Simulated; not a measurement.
**C₃H₃FOS: single points with varied inputs**

Aim: run C₃H₃FOS under a spread of inputs, and see what each costs and gives.

Program: an electronic-structure code, Gaussian basis. Level of theory: the settings change from run to run. These are calculated values, not measurements.

## Step 1: The molecule

An earlier PBE0-D4 in a triple-zeta def2 set relaxation fixed the geometry.

SMILES `FC1CC(=S)O1`, 9 atoms, charge 0, spin multiplicity 1.

Atoms are counted from 1 here; the program's logs count them from 0.

Bond lengths: F1–C2 1.348 Å, C2–C3 1.521 Å, C2–O6 1.433 Å, C2–H7 1.091 Å, C3–C4 1.509 Å, C3–H8 1.090 Å, C3–H9 1.089 Å, C4–S5 1.596 Å, C4–O6 1.364 Å. Angles: F1–C2–C3 115.4°, F1–C2–O6 110.6°, F1–C2–H7 108.7°, C3–C2–O6 90.4°, C3–C2–H7 119.4°, O6–C2–H7 110.9°, C2–C3–C4 83.6°, C2–C3–H8 113.6°, C2–C3–H9 117.5°, C4–C3–H8 114.1°, C4–C3–H9 115.4°, H8–C3–H9 110.5°, C3–C4–S5 138.0°, C3–C4–O6 93.6°, S5–C4–O6 128.4°, C2–O6–C4 92.3°.

Coordinates:

```
F    -0.9532   -0.8667    1.6008
C    -0.8374   -0.4034    0.3402
C     0.5572   -0.4890   -0.2601
C     0.4709    1.0171   -0.2471
S     1.3532    2.2597   -0.7216
O    -0.7633    1.0279    0.3335
H    -1.6931   -0.7520   -0.2401
H     1.3015   -0.8978    0.4226
H     0.6526   -0.9423   -1.2452
```

## Step 2: CAM-B3LYP/aug-pcseg-2

This run has high accuracy.

Contents of in.yaml:

```yaml
crystal:
  periodic: [false, false, false]
  atoms:
    - {symbol: F, position_ang: [-0.953207, -0.866650, 1.600825]}
    - {symbol: C, position_ang: [-0.837374, -0.403391, 0.340178]}
    - {symbol: C, position_ang: [0.557229, -0.488952, -0.260140]}
    - {symbol: C, position_ang: [0.470899, 1.017054, -0.247070]}
    - {symbol: S, position_ang: [1.353176, 2.259744, -0.721556]}
    - {symbol: O, position_ang: [-0.763278, 1.027863, 0.333520]}
    - {symbol: H, position_ang: [-1.693084, -0.751954, -0.240129]}
    - {symbol: H, position_ang: [1.301516, -0.897807, 0.422559]}
    - {symbol: H, position_ang: [0.652625, -0.942305, -1.245186]}
basis:
  gaussian: {orbitals: aug-pcseg-2}
hamiltonian: {xc: {name: CAM-B3LYP}}
accuracy: high
output: {forces: true}
```

The run is started by

```sh
$ dft run in.yaml --threads 4 --pin off --events-out ev --progress --plain --max-ram 10444MiB
```

Log (excerpt; [...] marks lines left out):

```text
Functional definition: CAM-B3LYP
  name "CAM-B3LYP"
  cite "Yanai, Tew & Handy, Chem. Phys. Lett. 393, 51 (2004) doi:10.1016/j.cplett.2004.06.011"
  cite "Iikura, Tsuneda, Yanai & Hirao, J. Chem. Phys. 115, 3540 (2001) doi:10.1063/1.1383587"
  cite "Becke, Phys. Rev. A 38, 3098 (1988) doi:10.1103/PhysRevA.38.3098"
  cite "Lee, Yang & Parr, Phys. Rev. B 37, 785 (1988) doi:10.1103/PhysRevB.37.785"
  cite "Vosko, Wilk & Nusair, Can. J. Phys. 58, 1200 (1980) doi:10.1139/p80-159"
[...]
  # Exact exchange under (alpha + beta erf(omega r))/r, Becke's under what is left of 1/r.
[...]
5255 factors; integrals over basis functions are off by at most 3.6e-9 eV
884 factors; integrals over basis functions are off by at most 2.7e-9 eV
[...]
mean field -18759.19598634 eV, -689.3877370581 hartree, gradient 9.8e-8 eV, S^2 0.000000; 0 other end points of the search recorded, 0 dependent functions left out
[...]
reference -18759.19600899 eV, -689.3877378905 hartree; 27, 27 occupied and 322, 322 virtual orbitals, 5255 factors
Total energy: -18759.19600899 eV, -689.3877378905 hartree
Atom 0 at    -0.953207    -0.866650     1.600825 Å, force    -0.004592    -0.058754     0.154626 eV/Å
Atom 1 at    -0.837374    -0.403391     0.340178 Å, force    -0.190126    -0.052511    -0.229271 eV/Å
Atom 2 at     0.557229    -0.488952    -0.260140 Å, force     0.091620    -0.075329    -0.006476 eV/Å
Atom 3 at     0.470899     1.017054    -0.247070 Å, force     0.097958     0.159531    -0.049943 eV/Å
Atom 4 at     1.353176     2.259744    -0.721556 Å, force    -0.040357    -0.058444     0.024271 eV/Å
Atom 5 at    -0.763278     1.027863     0.333520 Å, force     0.046092    -0.031395    -0.014396 eV/Å
Atom 6 at    -1.693084    -0.751954    -0.240129 Å, force     0.097114     0.030785     0.086391 eV/Å
Atom 7 at     1.301516    -0.897807     0.422559 Å, force    -0.077031     0.038874    -0.066940 eV/Å
Atom 8 at     0.652625    -0.942305    -1.245186 Å, force    -0.020678     0.047243     0.101738 eV/Å
Dipole moment:    -0.086083    -0.645344    -0.237499 e Å
```

Wall time 45 s (4 threads of AMD EPYC 7B13, shared host); peak memory 4.9 GiB.

Largest force 0.302 eV/Å, dipole 3.33 D.

## Step 3: wB97X-V/pcseg-2

This run has multiplicity 3, density fitting with cc-pVTZ-jkfit, a point charge of 1.00 e beside it.

Changes to in.yaml since step 2:

```diff
@@ -13,5 +13,5 @@
 basis:
-  gaussian: {orbitals: aug-pcseg-2}
-hamiltonian: {xc: {name: CAM-B3LYP}}
-accuracy: high
+  gaussian: {orbitals: pcseg-2, fitting: {mean_field: cc-pVTZ-jkfit}, point_charges: [{charge: 1.00, position_ang: [4.714, 0.572, 0.943]}]}
+magnetization: {spin_polarized: true, initial_magnetization: 2}
+hamiltonian: {xc: {name: wB97X-V}}
 output: {forces: true}
```

The command is unchanged.

Log (excerpt; [...] marks lines left out):

```text
Functional definition: wB97X-V
  name "wB97X-V"
  cite "Mardirossian & Head-Gordon, Phys. Chem. Chem. Phys. 16, 9904 (2014) doi:10.1039/C3CP54374A"
  cite "Becke, J. Chem. Phys. 107, 8554 (1997) doi:10.1063/1.475007"
  cite "Vydrov & Van Voorhis, J. Chem. Phys. 133, 244103 (2010) doi:10.1063/1.3521275"
[...]
      + integral(e_c_pw_opposite_spin*poly(b97_u_opposite, cos0, cos1)) + vv10(b, c)
606 factors; integrals over basis functions are off by at most 9.1e-1 eV
606 factors; integrals over basis functions are off by at most 2.0e-6 eV
[...]
mean field -18754.54770517 eV, -689.2169158760 hartree, gradient 1.8e-6 eV, S^2 2.007404; 2 other end points of the search recorded, 0 dependent functions left out
[...]
reference -18754.54770383 eV, -689.2169158266 hartree; 28, 26 occupied and 198, 200 virtual orbitals, 606 factors
Total energy: -18754.54770383 eV, -689.2169158266 hartree
Atom 0 at    -0.953207    -0.866650     1.600825 Å, force     0.134602    -0.094177     0.137788 eV/Å
Atom 1 at    -0.837374    -0.403391     0.340178 Å, force    -0.234200     0.519153    -0.155161 eV/Å
Atom 2 at     0.557229    -0.488952    -0.260140 Å, force     0.842423     0.076516    -0.606139 eV/Å
Atom 3 at     0.470899     1.017054    -0.247070 Å, force    -1.279390    -3.334167     0.848546 eV/Å
Atom 4 at     1.353176     2.259744    -0.721556 Å, force     2.215470     2.857462    -1.141534 eV/Å
Atom 5 at    -0.763278     1.027863     0.333520 Å, force    -1.596623     0.486795     0.797057 eV/Å
Atom 6 at    -1.693084    -0.751954    -0.240129 Å, force     0.069597    -0.038351    -0.004992 eV/Å
Atom 7 at     1.301516    -0.897807     0.422559 Å, force     0.025095    -0.300896     0.155606 eV/Å
Atom 8 at     0.652625    -0.942305    -1.245186 Å, force    -0.093497    -0.273761    -0.039861 eV/Å
Dipole moment:    -0.185124    -0.348802    -0.399438 e Å
```

It took 20 s on 4 threads of AMD EPYC 7B13, shared host; peak memory 0.91 GiB.

Largest force 3.792 eV/Å, dipole 2.70 D, ⟨S²⟩ 2.007.

## Step 4: r2SCAN/aug-pcseg-2

This run has a grid of angular degree 11, finite nuclei.

Changes to in.yaml since step 3:

```diff
@@ -13,5 +13,3 @@
 basis:
-  gaussian: {orbitals: pcseg-2, fitting: {mean_field: cc-pVTZ-jkfit}, point_charges: [{charge: 1.00, position_ang: [4.714, 0.572, 0.943]}]}
-magnetization: {spin_polarized: true, initial_magnetization: 2}
-hamiltonian: {xc: {name: wB97X-V}}
-output: {forces: true}
+  gaussian: {orbitals: aug-pcseg-2, final_grid: {core_spheres: 5, valence_spheres: 4, degree: 11}, nuclear_model: gaussian}
+hamiltonian: {xc: {name: r2SCAN}}
```

Launched as before.

Log:

```text
Functional definition: r2SCAN
  name "r2SCAN"
  cite "Furness, Kaplan, Ning, Perdew & Sun, J. Phys. Chem. Lett. 11, 8208 (2020) doi:10.1021/acs.jpclett.0c02405"
  cite "Furness, Kaplan, Ning, Perdew & Sun, J. Phys. Chem. Lett. 11, 9248 (2020) doi:10.1021/acs.jpclett.0c03077"
  parent r2scan
  parameter k0 = 0.174
  parameter k1 = 0.065
  parameter a1 = 4.9479
  exchange = r2scan_x(k0 = k0, k1 = k1, a1 = a1)
  correlation = r2scan_c
1507 factors; their error is unknown
mean field evaluation 1: about -18746.5351 eV, gradient 6.9e1 eV
mean field evaluation 2: about -18717.7512 eV, gradient 1.3e2 eV
mean field evaluation 4: about -18756.7875 eV, gradient 1.5e1 eV
mean field evaluation 8: about -18757.2193 eV, gradient 2.1e-1 eV
mean field -18757.18613416 eV, -689.3138763529 hartree, gradient 1.4e-5 eV, S^2 0.000000; 0 other end points of the search recorded, 0 dependent functions left out
reference -18757.18615598 eV, -689.3138771547 hartree; 27, 27 occupied and 322, 322 virtual orbitals, 1507 factors
Total energy: -18757.18615598 eV, -689.3138771547 hartree
```

Run time: 5.5 s. Hardware: 4 threads of AMD EPYC 7B13, shared host; peak memory 1.4 GiB.

## Step 5: RPBE/STO-3G

Options: unrestricted orbitals, atoms shaken by 0.03 Å, a point charge of -1.00 e beside it, D4 dispersion, high accuracy.

Contents of in.yaml:

```yaml
crystal:
  periodic: [false, false, false]
  atoms:
    - {symbol: F, position_ang: [-0.910330, -0.900270, 1.625857]}
    - {symbol: C, position_ang: [-0.794138, -0.422253, 0.362284]}
    - {symbol: C, position_ang: [0.530197, -0.502648, -0.253374]}
    - {symbol: C, position_ang: [0.482870, 1.008125, -0.284843]}
    - {symbol: S, position_ang: [1.359759, 2.247528, -0.767835]}
    - {symbol: O, position_ang: [-0.738316, 1.025943, 0.291602]}
    - {symbol: H, position_ang: [-1.706302, -0.794359, -0.217039]}
    - {symbol: H, position_ang: [1.252263, -0.910028, 0.404883]}
    - {symbol: H, position_ang: [0.617150, -0.943663, -1.272786]}
basis:
  gaussian: {orbitals: STO-3G, point_charges: [{charge: -1.00, position_ang: [6.028, -0.483, 0.423]}]}
magnetization: {spin_polarized: true, initial_magnetization: 0}
hamiltonian: {xc: {name: RPBE}, dispersion: d4}
accuracy: high
```

The command is unchanged.

Log:

```text
Functional definition: RPBE
  name "RPBE"
  cite "Hammer, Hansen & Nørskov, Phys. Rev. B 59, 7413 (1999) doi:10.1103/PhysRevB.59.7413"
  cite "Perdew, Burke & Ernzerhof, Phys. Rev. Lett. 77, 3865 (1996) doi:10.1103/PhysRevLett.77.3865"
  parameter kappa = 0.804
  parameter beta = 0.06672455060314922
  exchange = rpbe_x(kappa = kappa, mu = beta*pi^2/3)
  correlation = pbe_c(beta = beta)
801 factors; integrals over basis functions are off by at most 6.0e-9 eV
mean field evaluation 1: about -18529.5789 eV, gradient 1.7e1 eV
mean field evaluation 2: about -18518.1759 eV, gradient 4.6e1 eV
mean field evaluation 4: about -18531.3201 eV, gradient 2.7e0 eV
mean field evaluation 8: about -18531.2387 eV, gradient 5.6e-2 eV
mean field evaluation 16: about -18531.2387 eV, gradient 3.1e-6 eV
mean field -18531.23874221 eV, -681.0104628516 hartree, gradient 9.9e-8 eV, S^2 0.000000; 0 other end points of the search recorded, 0 dependent functions left out
reference -18531.23874422 eV, -681.0104629252 hartree; 27, 27 occupied and 10, 10 virtual orbitals, 801 factors
Total energy: -18532.03156772 eV, -681.0395986517 hartree
```

Wall time 1.3 s (4 threads of AMD EPYC 7B13, shared host).

⟨S²⟩ 0.000.

## Step 6: PBE/def2-SVP

Options: charge +1, multiplicity 2, density fitting with cc-pVTZ-jkfit.

Contents of in.yaml:

```yaml
crystal:
  periodic: [false, false, false]
  atoms:
    - {symbol: F, position_ang: [-0.953207, -0.866650, 1.600825]}
    - {symbol: C, position_ang: [-0.837374, -0.403391, 0.340178]}
    - {symbol: C, position_ang: [0.557229, -0.488952, -0.260140]}
    - {symbol: C, position_ang: [0.470899, 1.017054, -0.247070]}
    - {symbol: S, position_ang: [1.353176, 2.259744, -0.721556]}
    - {symbol: O, position_ang: [-0.763278, 1.027863, 0.333520]}
    - {symbol: H, position_ang: [-1.693084, -0.751954, -0.240129]}
    - {symbol: H, position_ang: [1.301516, -0.897807, 0.422559]}
    - {symbol: H, position_ang: [0.652625, -0.942305, -1.245186]}
basis:
  gaussian: {orbitals: def2-SVP, fitting: {mean_field: cc-pVTZ-jkfit}}
total_charge: 1
magnetization: {spin_polarized: true, initial_magnetization: 1}
hamiltonian: {xc: {name: PBE}}
```

The command is unchanged.

Log:

```text
Functional definition: PBE
  name "PBE"
  cite "Perdew, Burke & Ernzerhof, Phys. Rev. Lett. 77, 3865 (1996) doi:10.1103/PhysRevLett.77.3865"
  parent pbe
  parameter kappa = 0.804
  parameter beta = 0.06672455060314922
  exchange = pbe_x(kappa = kappa, mu = beta*pi^2/3)
  correlation = pbe_c(beta = beta)
606 factors; integrals over basis functions are off by at most 1.4e-1 eV
mean field evaluation 1: about -18702.2657 eV, gradient 6.9e1 eV
mean field evaluation 2: about -18504.8566 eV, gradient 2.0e2 eV
mean field evaluation 4: about -18720.1066 eV, gradient 4.1e1 eV
mean field evaluation 8: about -18726.4651 eV, gradient 4.0e-1 eV
mean field evaluation 16: about -18726.4640 eV, gradient 4.3e-4 eV
mean field evaluation 32: about -18725.1668 eV, gradient 3.3e0 eV
mean field -18726.46395103 eV, -688.1848569473 hartree, gradient 4.0e-5 eV, S^2 0.754160; 5 other end points of the search recorded, 0 dependent functions left out
reference -18726.46397586 eV, -688.1848578598 hartree; 27, 26 occupied and 76, 77 virtual orbitals, 606 factors
Total energy: -18726.46397586 eV, -688.1848578598 hartree
```

Wall time 1.8 s (4 threads of AMD EPYC 7B13, shared host).

⟨S²⟩ 0.754.

## Step 7: RPBE/def2-SVPD

Set apart from the defaults: high accuracy, the search for lower states set to full.

Changes to in.yaml since step 6:

```diff
@@ -13,5 +13,6 @@
 basis:
-  gaussian: {orbitals: def2-SVP, fitting: {mean_field: cc-pVTZ-jkfit}}
-total_charge: 1
-magnetization: {spin_polarized: true, initial_magnetization: 1}
-hamiltonian: {xc: {name: PBE}}
+  gaussian: {orbitals: def2-SVPD}
+hamiltonian: {xc: {name: RPBE}}
+accuracy: high
+scf: {lower_state_search: full}
+output: {forces: true}
```

Launched as before.

Log (excerpt; [...] marks lines left out):

```text
Functional definition: RPBE
  name "RPBE"
  cite "Hammer, Hansen & Nørskov, Phys. Rev. B 59, 7413 (1999) doi:10.1103/PhysRevB.59.7413"
  cite "Perdew, Burke & Ernzerhof, Phys. Rev. Lett. 77, 3865 (1996) doi:10.1103/PhysRevLett.77.3865"
[...]
3101 factors; integrals over basis functions are off by at most 3.6e-9 eV
[...]
mean field -18748.37481471 eV, -688.9900663358 hartree, gradient 7.1e-8 eV, S^2 0.000000; 0 other end points of the search recorded, 0 dependent functions left out
[...]
reference -18748.37481882 eV, -688.9900664867 hartree; 27, 27 occupied and 130, 130 virtual orbitals, 3101 factors
Total energy: -18748.37481882 eV, -688.9900664867 hartree
Atom 0 at    -0.953207    -0.866650     1.600825 Å, force    -0.151516    -0.417975     1.038331 eV/Å
Atom 1 at    -0.837374    -0.403391     0.340178 Å, force    -0.005542    -0.329581    -0.360491 eV/Å
Atom 2 at     0.557229    -0.488952    -0.260140 Å, force     0.182346    -0.167079    -0.125293 eV/Å
Atom 3 at     0.470899     1.017054    -0.247070 Å, force     0.211065    -0.360002    -0.063253 eV/Å
Atom 4 at     1.353176     2.259744    -0.721556 Å, force     0.716574     1.006601    -0.386826 eV/Å
Atom 5 at    -0.763278     1.027863     0.333520 Å, force    -0.932717     0.940219     0.400820 eV/Å
Atom 6 at    -1.693084    -0.751954    -0.240129 Å, force    -0.462063    -0.172105    -0.322745 eV/Å
Atom 7 at     1.301516    -0.897807     0.422559 Å, force     0.374966    -0.237116     0.311637 eV/Å
Atom 8 at     0.652625    -0.942305    -1.245186 Å, force     0.066887    -0.262962    -0.492177 eV/Å
Dipole moment:    -0.112567    -0.627503    -0.197710 e Å
```

It took 6 s on 4 threads of AMD EPYC 7B13, shared host; peak memory 0.65 GiB.

Largest force 1.384 eV/Å, dipole 3.21 D.

## Step 8: BHLYP/6-31G

This run has D3(BJ) dispersion.

Changes to in.yaml since step 7:

```diff
@@ -13,6 +13,4 @@
 basis:
-  gaussian: {orbitals: def2-SVPD}
-hamiltonian: {xc: {name: RPBE}}
-accuracy: high
-scf: {lower_state_search: full}
+  gaussian: {orbitals: 6-31G}
+hamiltonian: {xc: {name: BHLYP}, dispersion: d3bj}
 output: {forces: true}
```

The command is unchanged.

Log (excerpt; [...] marks lines left out):

```text
Functional definition: BHLYP
  name "BHLYP"
  cite "Becke, J. Chem. Phys. 98, 1372 (1993) doi:10.1063/1.464304"
  cite "Becke, Phys. Rev. A 38, 3098 (1988) doi:10.1103/PhysRevA.38.3098"
  cite "Lee, Yang & Parr, Phys. Rev. B 37, 785 (1988) doi:10.1103/PhysRevB.37.785"
[...]
767 factors; integrals over basis functions are off by at most 1.7e-4 eV
[...]
mean field -18749.59429482 eV, -689.0348814033 hartree, gradient 7.9e-5 eV, S^2 0.000000; 0 other end points of the search recorded, 0 dependent functions left out
[...]
reference -18749.59442795 eV, -689.0348862956 hartree; 27, 27 occupied and 37, 37 virtual orbitals, 767 factors
Total energy: -18749.85924709 eV, -689.0446182194 hartree
Atom 0 at    -0.953207    -0.866650     1.600825 Å, force    -0.071649    -0.672893     1.486404 eV/Å
Atom 1 at    -0.837374    -0.403391     0.340178 Å, force    -0.932032    -0.733864    -1.328074 eV/Å
Atom 2 at     0.557229    -0.488952    -0.260140 Å, force     0.206691    -0.193793    -0.083068 eV/Å
Atom 3 at     0.470899     1.017054    -0.247070 Å, force     0.295963    -0.722792    -0.059733 eV/Å
Atom 4 at     1.353176     2.259744    -0.721556 Å, force     1.009454     1.351178    -0.539702 eV/Å
Atom 5 at    -0.763278     1.027863     0.333520 Å, force    -0.708655     0.685138     0.250504 eV/Å
Atom 6 at    -1.693084    -0.751954    -0.240129 Å, force     0.388321     0.118467     0.186100 eV/Å
Atom 7 at     1.301516    -0.897807     0.422559 Å, force    -0.166987     0.071026    -0.157611 eV/Å
Atom 8 at     0.652625    -0.942305    -1.245186 Å, force    -0.021106     0.097532     0.245180 eV/Å
Dipole moment:    -0.026027    -0.769685    -0.315230 e Å
```

It took 0.95 s on 4 threads of AMD EPYC 7B13, shared host.

Largest force 1.781 eV/Å, dipole 4.00 D.

## Step 9: wPBEh/aug-cc-pVDZ

Changes to in.yaml since step 8:

```diff
@@ -13,4 +13,3 @@
 basis:
-  gaussian: {orbitals: 6-31G}
-hamiltonian: {xc: {name: BHLYP}, dispersion: d3bj}
-output: {forces: true}
+  gaussian: {orbitals: aug-cc-pVDZ}
+hamiltonian: {xc: {name: wPBEh}}
```

Launched as before.

Log (excerpt; [...] marks lines left out):

```text
Functional definition: wPBEh
  name "wPBEh"
  cite "Heyd, Scuseria & Ernzerhof, J. Chem. Phys. 118, 8207 (2003) doi:10.1063/1.1564060"
  cite "Krukau, Vydrov, Izmaylov & Scuseria, J. Chem. Phys. 125, 224106 (2006) doi:10.1063/1.2404663"
  cite "Heyd & Scuseria, J. Chem. Phys. 120, 7274 (2004) doi:10.1063/1.1668634"
  cite "Ernzerhof & Perdew, J. Chem. Phys. 109, 3313 (1998) doi:10.1063/1.476928"
  cite "Perdew, Burke & Ernzerhof, Phys. Rev. Lett. 77, 3865 (1996) doi:10.1103/PhysRevLett.77.3865"
  parent pbe
[...]
1603 factors; their error is unknown
217 factors; integrals over basis functions are off by at most 4.5e-7 eV
[...]
mean field -18748.26096869 eV, -688.9858825716 hartree, gradient 1.4e-5 eV, S^2 0.000000; 0 other end points of the search recorded, 0 dependent functions left out
reference -18748.26103922 eV, -688.9858851637 hartree; 27, 27 occupied and 142, 142 virtual orbitals, 1603 factors
Total energy: -18748.26103922 eV, -688.9858851637 hartree
```

Run time: 2.4 s. Hardware: 4 threads of AMD EPYC 7B13, shared host; peak memory 0.39 GiB.

## Step 10: revPBE/cc-pVTZ

This run has finite nuclei, D4 dispersion.

Changes to in.yaml since step 9:

```diff
@@ -13,3 +13,4 @@
 basis:
-  gaussian: {orbitals: aug-cc-pVDZ}
-hamiltonian: {xc: {name: wPBEh}}
+  gaussian: {orbitals: cc-pVTZ, nuclear_model: gaussian}
+hamiltonian: {xc: {name: revPBE}, dispersion: d4}
+output: {forces: true}
```

Same command.

Log (excerpt; [...] marks lines left out):

```text
Functional definition: revPBE
  name "revPBE"
  cite "Zhang & Yang, Phys. Rev. Lett. 80, 890 (1998) doi:10.1103/PhysRevLett.80.890"
  cite "Perdew, Burke & Ernzerhof, Phys. Rev. Lett. 77, 3865 (1996) doi:10.1103/PhysRevLett.77.3865"
[...]
1253 factors; their error is unknown
[...]
mean field -18757.09925030 eV, -689.3106834300 hartree, gradient 1.6e-5 eV, S^2 0.000000; 0 other end points of the search recorded, 0 dependent functions left out
[...]
reference -18757.09929022 eV, -689.3106848969 hartree; 27, 27 occupied and 199, 199 virtual orbitals, 1253 factors
Total energy: -18757.78158528 eV, -689.3357587782 hartree
Atom 0 at    -0.953207    -0.866650     1.600825 Å, force    -0.113120    -0.345649     0.884231 eV/Å
Atom 1 at    -0.837374    -0.403391     0.340178 Å, force    -0.132584    -0.529390    -0.412738 eV/Å
Atom 2 at     0.557229    -0.488952    -0.260140 Å, force     0.251048    -0.256012    -0.164736 eV/Å
Atom 3 at     0.470899     1.017054    -0.247070 Å, force     0.363748    -0.295602    -0.141101 eV/Å
Atom 4 at     1.353176     2.259744    -0.721556 Å, force     0.534391     0.745281    -0.288341 eV/Å
Atom 5 at    -0.763278     1.027863     0.333520 Å, force    -0.887779     0.965243     0.384492 eV/Å
Atom 6 at    -1.693084    -0.751954    -0.240129 Å, force    -0.206934    -0.070880    -0.182338 eV/Å
Atom 7 at     1.301516    -0.897807     0.422559 Å, force     0.149396    -0.104513     0.123222 eV/Å
Atom 8 at     0.652625    -0.942305    -1.245186 Å, force     0.041833    -0.108477    -0.202690 eV/Å
Dipole moment:    -0.128113    -0.622028    -0.166144 e Å
```

Wall time 1.9 s (4 threads of AMD EPYC 7B13, shared host); peak memory 0.3 GiB.

Largest force 1.367 eV/Å, dipole 3.15 D.

## Step 11: The runs in one table

```csv
level,charge,multiplicity,geometry,functions,energy (eV),time
CAM-B3LYP/aug-pcseg-2,0,1,relaxed,349,-18759.196,45 s
wB97X-V/pcseg-2,0,3,"relaxed, point charge",226,-18754.548,20 s
r2SCAN/aug-pcseg-2,0,1,relaxed,349,-18757.186,5.5 s
RPBE/STO-3G,0,1,"shaken, point charge",37,-18532.032,1.3 s
PBE/def2-SVP,1,2,relaxed,103,-18726.464,1.8 s
RPBE/def2-SVPD,0,1,relaxed,157,-18748.375,6 s
BHLYP/6-31G,0,1,relaxed,64,-18749.859,0.95 s
wPBEh/aug-cc-pVDZ,0,1,relaxed,169,-18748.261,2.4 s
revPBE/cc-pVTZ,0,1,relaxed,226,-18757.782,1.9 s
```

## Step 12: Outcome

```
                                         quantity                        value
                                             runs                            9
                                         quickest          BHLYP/6-31G, 0.95 s
                                          slowest  CAM-B3LYP/aug-pcseg-2, 45 s
spread of total energies, same state and geometry                      10.9 eV
                  dipole, same state and geometry               3.15 to 4.00 D
```

What this shows: Run time spans a factor of 47, from BHLYP/6-31G to CAM-B3LYP/aug-pcseg-2. The jobs differ in tasks and options as well as level. At the PBE0-D4/def2-TZVP geometry and in the same state, the sound runs without point charges leave forces up to 1.78 eV/Å (BHLYP/6-31G). At that geometry and state the dipole changes by 27 % between the lowest and highest value.
